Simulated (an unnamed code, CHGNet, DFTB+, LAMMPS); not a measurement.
## Ladder of methods for the lattice parameter a of fcc Sr

Reference value: 6.045 Å (measured, low-temperature or extrapolated to 0 K; zero-point anharmonic expansion removed; as tabulated in Csonka et al. (2009), arXiv:0903.4037).

| level (code) | value (Å) | error (%) |
|---|---|---|
| Lennard-Jones uff-vdw (LAMMPS) | 5.006 | -17.2 |
| GFN1-xTB (DFTB+) | 7.481 | +24 |
| CHGNet-r²SCAN (CHGNet) | 6.090 | +0.74 |
| LDA (unnamed code) | 5.793 | -4.17 |
| BLYP (unnamed code) | 6.078 | +0.55 |
| PBE (unnamed code) | 6.030 | -0.25 |
| PBEsol (unnamed code) | 5.922 | -2.03 |
| revPBE (unnamed code) | 6.126 | +1.34 |
| rVV10 (unnamed code) | 5.946 | -1.64 |
| r²SCAN (unnamed code) | 6.101 | +0.93 |
| r²SCAN-D4 (unnamed code) | 6.079 | +0.56 |
| HSE06 (unnamed code) | 6.119 | +1.22 |

Leaving aside Lennard-Jones uff-vdw, which has no term for metallic bonding: Closest of these to the reference: PBE (-0.25 %). Farthest off: GFN1-xTB (+24 %). Of these only PBE lands within 0.5 %. LDA's short lattice parameter is its usual overbinding.

Lennard-Jones uff-vdw, GFN1-xTB: the cell moved over 20 % in volume from its start. Lennard-Jones uff-vdw: this is a force field's van der Waals term alone, without bonds or charges. GFN1-xTB: the method was fitted mainly to molecules. Cutoffs and k meshes differ between the levels. The unnamed code's density-functional and Hartree–Fock values are scalar-relativistic unless marked +SOC, with PAW data made under PBE.

Machine-learned potentials (CHGNet-r²SCAN) are trained on DFT data, which may include these solids.

Differences are worked out from the printed values.

The unnamed code is a first-principles code.
